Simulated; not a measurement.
System: grey tin (α-Sn). Method: LC-ωPBE (PAW).

Settings: plane-wave cutoff 460 eV, 8×8×8 k mesh, Fermi–Dirac smearing 0.01 eV, scalar-relativistic PAW data made under PBE.

The volume scan:

| V (Å³/atom) | E − E_lowest (meV/atom) |
|---|---|
| 31.144 | 14.93 |
| 31.835 | 4.20 |
| 32.652 | 0.00 |
| 33.468 | 3.85 |
| 34.284 | 14.71 |

Problem. Estimate the bulk modulus and its pressure derivative from these points.

Solution. V0 = 32.651 Å³/atom, B0 = 63.1 GPa, B′ = 4.5 (fit to the energies at full precision).

Measured, for comparison: bulk modulus 42.8 GPa (0 K value with the zero-point phonon effect removed; as tabulated in Mejia-Rodriguez and Trickey (2018), arXiv:1807.09216); equilibrium volume per atom 33.97 Å³/atom (static lattice: zero-point anharmonic expansion removed; as tabulated in Mejia-Rodriguez and Trickey (2018), arXiv:1807.09216). Computed (rounded) less measured: bulk modulus +47 %, equilibrium volume per atom -3.9 %.

Spin–orbit coupling is not included.

Static lattice: no zero-point or thermal effects.

The program is a quantum-chemistry and plane-wave code.
